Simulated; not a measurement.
## MgSe: computed property card

MgSe:
```cif
data_Mg4Se4
_chemical_formula_sum 'Se4 Mg4'
_space_group_name_H-M_alt 'Fm-3m'
_space_group_IT_number 225
_space_group_name_Hall '-F 4 2 3'
_cell_length_a 5.47223
_cell_length_b 5.47223
_cell_length_c 5.47223
_cell_angle_alpha 90.000
_cell_angle_beta 90.000
_cell_angle_gamma 90.000
loop_
_atom_site_label
_atom_site_type_symbol
_atom_site_symmetry_multiplicity
_atom_site_Wyckoff_symbol
_atom_site_fract_x
_atom_site_fract_y
_atom_site_fract_z
_atom_site_occupancy
Se1 Se 4 a 0.00000 0.00000 0.00000 1
Mg1 Mg 4 b 0.50000 0.50000 0.50000 1
```
(The calculation used a cell of 2 atoms; values per cell refer to that cell.)

Space group Fm-3m (No. 225), rock salt; conventional cell a = 5.472 Å, b = 5.472 Å, c = 5.472 Å, α = 90.00°, β = 90.00°, γ = 90.00°.

Method: r²SCAN in a plane-wave PAW code. The cell and atoms are relaxed at this level. Other levels are named where they apply.

**Cell and energy**

```json
{
 "volume_per_atom": "20.48 Å³",
 "density": "4.19 g/cm³",
 "Formation energy from the elements (no fitted shifts)": "-1.46 eV/atom"
}
```

**Electronic structure**

```json
{
  "band_gap": "2.48 eV (indirect)",
  "valence_band_maximum": "at Γ",
  "conduction_band_minimum": "at X (3 equivalent valleys)",
  "smallest_direct_gap_on_the_standard_path": "3.44 eV",
  "electron_effective_mass": "0.25, 0.25, 0.48 mₑ (principal values)",
  "Electron effective mass with spin–orbit coupling": "0.25, 0.25, 0.48 mₑ (principal values)",
  "Hole effective mass, band 1 of 3 at the edge": "0.79 along [100], 12 along [110], 2.1 along [111] (mₑ)",
  "Hole effective mass, band 2 of 3 at the edge": "0.79 along [100], 0.79 along [110], 2.1 along [111] (mₑ)",
  "Hole effective mass, band 3 of 3 at the edge": "0.20 along [100], 0.16 along [110], 0.15 along [111] (mₑ)",
  "Hole effective mass with spin–orbit coupling, band 1 of 2 at the edge": "0.77 along [100], 1.5 along [110], 2.1 along [111] (mₑ)",
  "Hole effective mass with spin–orbit coupling, band 2 of 2 at the edge": "0.25 along [100], 0.22 along [110], 0.21 along [111] (mₑ)",
  "HSE06 gap on the r²SCAN cell": "2.66 eV",
  "Gap with spin–orbit coupling": "2.34 eV"
}
```

**Mechanics**

```json
{
  "Bulk modulus (Birch–Murnaghan fit)": "66.2 GPa",
  "Pressure derivative B′": "4.1"
}
```

**Charges**

```json
{
  "bader_charges": "Se -1.69, Mg +1.69 e"
}
```

Measured values beside these (the calculation is for a static lattice, so differences also hold thermal and zero-point effects unless the basis says static lattice):

| quantity | measured | r²SCAN | basis and source |
|---|---|---|---|
| a (Å) | 5.460 | 5.472 | room temperature; as given in M J Lucero, T M Henderson, G E Scuseria, Journal of Physics Condensed Matter (2012), arXiv:1111.4515 |
| ΔH_f (eV/atom) | -1.52 | -1.46 | room temperature; 298 K; as given in Yubo Zhang, Daniil A. Kitchaev, Julia Yang et al., npj Computational Materials (2018), doi:10.1038/s41524-018-0065-z |

Symmetry was held in the r²SCAN relaxation. The references are the lowest solids computed at this level, not always the standard phases. Scalar-relativistic: spin–orbit coupling is off unless named, which matters more the heavier the elements.

Potentials: the later of the program's two PAW sets.
